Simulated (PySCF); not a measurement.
Molecule: SMILES C(C#C)Cl, C3H3Cl.

Numbering as in the mapped SMILES `[CH:1]#[C:2][CH2:3][Cl:4]`. Hydrogens are named by the atom that carries them.

Spin–spin couplings on one PBE0-D3(BJ)/def2-SVP geometry, PySCF 2.14.0 with density-fitted response routines, gas phase, non-relativistic, equivalent pairs averaged; isotopes ¹³C, ¹H; functional B3LYP.

Reference values (Hz): ¹J(C1,H(C1)) = 252.0 (measured; liquid or solution (compiled); T. W. Keal, PhD thesis, Durham 2005 (values of Maximoff, Peralta, Barone, Scuseria 2005)).

Question: How do the couplings (Hz) change with the basis set? Times are CPU seconds on shared hosts with different chips, so compare them loosely. Far from the basis limit: pcJ-0, 6-31G*, def2-TZVP, cc-pVTZ.

Answer: 
```
    basis set  functions  ¹J(C1,H(C1))  abs. error  core-s
        pcJ-0         65         266.4        14.4     7.4
       6-31G*         66         243.2         8.8     2.3
        pcJ-1        142         277.9        25.9      10
    def2-TZVP        148         263.0        11.0      20
      cc-pVTZ        166         260.1         8.1     7.1
aug-cc-pVTZ-J        266         284.1        32.1      44
        pcJ-2        279         280.7        28.7      51
```

Errors compare magnitudes, without vibrational corrections. Closest: cc-pVTZ; furthest: aug-cc-pVTZ-J.

The Fermi-contact term samples the wavefunction at the nucleus, which is why sets with added tight s functions (names with J) are made for couplings. Agreement of an ordinary basis with the reference is then largely a cancellation of errors.

Hardware for the timed runs behind this: one thread of various AMD EPYC and Arm Neoverse processors. The machines were shared with other jobs.
